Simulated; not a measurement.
Question: Cu₃Au (Cu3Au type, space group No. 221) is relaxed with plane-wave PAW r²SCAN. What lattice parameters of the conventional cell result?

Answer: a = 3.736 Å.

Measured, for comparison: a (Å) 3.750 [temperature not stated; as given in Niraj K. Nepal, Santosh Adhikari, Jefferson E. Bates et al., Physical review. B. (2019), arXiv:1905.09348] against 3.736. The calculation is for a static lattice.

Space group Pm-3m (Cu3Au type). Symmetry was held in the r²SCAN relaxation. The run is not spin-polarised. Spin–orbit coupling is left out wherever it is not named.

Potentials: the earlier of the program's two PAW sets. The files were generated under PBE; for other functionals the program regenerates the frozen cores, and for LDA and PBEsol the local potential too.
